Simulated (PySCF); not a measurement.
# SiS: bond curves at several levels of theory

Aim: find the lowest electronic state of SiS, scan its bond at several levels of theory, and get bond length, wavenumber and dissociation energy from each curve.

Method: Si 6-31G(d,p), S 6-31G(d,p), no relativity; program: PySCF 2.14.0.

**1. Set-up**

A driver script around PySCF takes these settings:

```json
{"atoms": "Si, S", "charge": "0", "basis": "Si 6-31G(d,p), S 6-31G(d,p)", "Hamiltonian": "no relativity", "basis functions": "36", "electrons treated": "30", "masses in u": "27.9769, 31.9721", "levels": "PBE0, PBE, r²SCAN, BHandHLYP, LDA, M06, CAM-B3LYP, HF, MP2, SCS-MP2, CCSD, CCSD(T)", "grid": "80 radial by 434 angular points", "occupations": "held fixed by the projection of orbital angular momentum", "dissociation limit": "Si + S, each in its ground configuration", "starting distance in angstrom": "2.100", "values of 2S to try": "0, 2, 4"}
```

On the command line:

```console
$ OMP_NUM_THREADS=1 python dia.py task.json out
```

Further steps of the session: The PBE0 curve of the state that the search chose; Higher solutions at PBE0; PBE (GGA); r²SCAN; BHandHLYP (global hybrid GGA); LDA (local density); M06; CAM-B3LYP (range-separated hybrid); RHF (mean field); MP2 and coupled cluster.

What does the calculation give? Wanted: for each run, Re; ωe; De; μ.

The runs gave:

Lowest PBE0 solution found, without spin–orbit coupling: ¹Σ⁺ (singlet), closed shell. State 2 has its PBE0 minimum 2.87 eV higher. State 3 has its PBE0 minimum 5.34 eV higher. The other levels ran on the lowest alone.

```
      level    Re (Å)  ωe (cm⁻¹)  De (eV)  μ (D)
        RHF     1.917        817     3.64  -2.44
    RHF-MP2     1.944        756     5.69    n/a
RHF-SCS-MP2     1.944        758     5.54    n/a
   RHF-CCSD     1.939        772     5.36    n/a
RHF-CCSD(T)     1.951        742     5.60    n/a
        LDA     1.951        730     7.15  -1.57
        PBE     1.964        716     6.31  -1.62
     r²SCAN     1.948        744     6.13  -1.68
       PBE0     1.940        760     5.98  -1.83
        M06     1.946        749     6.31  -1.99
  BHandHLYP     1.928        782     5.55  -2.07
  CAM-B3LYP     1.931        775     5.81  -1.95
   measured  1.929321     749.64      n/a    n/a
```

De is counted to Si + S in their ground configurations. A positive dipole means Si(−)S(+).

Measured values: Huber and Herzberg, Constants of Diatomic Molecules, 1979.

Differences from the measured constants:

```
      level  Re (mÅ)  ωe (%)
        RHF      -13    +8.9
    RHF-MP2      +15    +0.9
RHF-SCS-MP2      +15    +1.1
   RHF-CCSD       +9    +3.0
RHF-CCSD(T)      +22    -1.0
        LDA      +22    -2.7
        PBE      +35    -4.5
     r²SCAN      +19    -0.8
       PBE0      +11    +1.3
        M06      +16    -0.1
  BHandHLYP       -1    +4.3
  CAM-B3LYP       +2    +3.4
```

What this shows: Against the measured constants, the bond length is nearest at BHandHLYP (-1 mÅ) and farthest at PBE (+35 mÅ); the wavenumber is nearest at M06 (-0.1 %) and farthest at RHF (+8.9 %). Hartree–Fock makes the bond too short and too stiff against this reference, as it mostly does. PBE has the long and soft bond that GGAs tend to give. In a basis this small the correlated methods are far from their limit, so the ranking is that of method and basis together. Among the levels with a De in the table, it runs from 3.64 eV (RHF) to 7.15 eV (LDA).

Correlated steps freeze 10 core orbitals. T1 is 0.028 near the minimum (highest on the curve 0.055), which may point to more than one leading configuration.

**Sources of the measured values.**

Huber and Herzberg, Constants of Diatomic Molecules, 1979 reports, for the gas: bond length Re 1.92932 Å; harmonic wavenumber ωe 749.64 cm⁻¹.
